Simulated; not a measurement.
## Chalcopyrite CdSnP₂

These are PBEsol-D3(BJ) (plane waves, PAW) values and carry that method's errors.

Run with plane-wave cutoff 520 eV, 8×8×8 k mesh, Fermi–Dirac smearing 0.01 eV, scalar-relativistic PAW data made under PBE.

Cell (relaxed at this level):

```yaml
crystal:
  lattice:
    - [-2.91503, 2.91503, 5.72389]
    - [2.91503, -2.91503, 5.72389]
    - [2.91503, 2.91503, -5.72389]
  atoms:
    - { symbol: Cd, position: [0.00000, 0.00000, 0.00000] }
    - { symbol: Cd, position: [0.75000, 0.25000, 0.50000] }
    - { symbol: Sn, position: [0.50000, 0.50000, 0.00000] }
    - { symbol: Sn, position: [0.25000, 0.75000, 0.50000] }
    - { symbol: P, position: [0.87500, 0.87183, 0.49683] }
    - { symbol: P, position: [0.12817, 0.62500, 0.00317] }
    - { symbol: P, position: [0.37500, 0.37817, 0.50317] }
    - { symbol: P, position: [0.62183, 0.12500, 0.99683] }
```

bulk modulus: 70.4 GPa
band gap: 0.49 eV
pressure derivative B′ of the bulk modulus: 4.6

Measured, for comparison: band gap 1.17 eV (temperature not stated, not corrected to a static lattice, direct or pseudo-direct at Γ; as tabulated in Ghosh et al. (2024), arXiv:2401.16805).

Note: the relaxation could not lower the start's symmetry, so the cell can be a saddle point above a distorted one; the bulk modulus comes from volumes at which shape and atoms were relaxed.

Spin–orbit coupling is not included.

The computed numbers hold no vibrational or temperature effects.
